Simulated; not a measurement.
**How well does each level of theory give the direct gap at Γ of fluorite BaF2?**

Reference value: 11 eV (measured, temperature not stated, not corrected to a static lattice; as tabulated in Cadelano and Cappellini (2011), arXiv:1107.5962).

```tsv
level (code)	value (eV)	cell (Å³/atom)	difference (eV)
LDA+SOC	6.51	19.86	-4.49
PBE+SOC	6.88	19.86	-4.12
rVV10	6.38	19.96	-4.62
r²SCAN+rVV10	7.41	19.50	-3.59
HSE06-D3(BJ)	8.99	19.37	-2.01
LC-ωPBE	14.36	20.01	+3.36
Hartree–Fock	17.82	19.86	+6.82
G0W0@PBE	10.21	19.86	-0.79
G0W0@PBEsol	10.27	19.86	-0.73
```

Once the reference is moved by up to 0.77 eV (a margin picked here for doubts on the reference and the settings, and for temperature and zero-point motion) and values within 0.03 eV count as equal, the nearest can be G0W0@PBEsol (-0.73 eV) or G0W0@PBE (-0.79 eV). Among them Hartree–Fock (+6.82 eV) misses by most.

Semilocal Kohn–Sham gaps run low as a rule, and all computed gaps are for a static lattice, while measured ones hold electron–phonon shifts unless said otherwise. Spin–orbit coupling is included only where a level's name says +SOC; with heavier elements it mostly lowers gaps and can invert bands.  G0W0@PBE, G0W0@PBEsol: the correction to the complete basis was taken at k points off the band edges. Values are at the measured cell; rVV10 at the level's own equilibrium cell; r²SCAN+rVV10 at the level's own relaxed cell; HSE06-D3(BJ) at the level's own equilibrium cell; LC-ωPBE at the level's own equilibrium cell. Cutoffs and k meshes differ between the levels. The program's density-functional and Hartree–Fock values are scalar-relativistic unless marked +SOC, with PAW data made under PBE.

Differences are worked out from the printed values.

The program is a quantum-chemistry and plane-wave code.
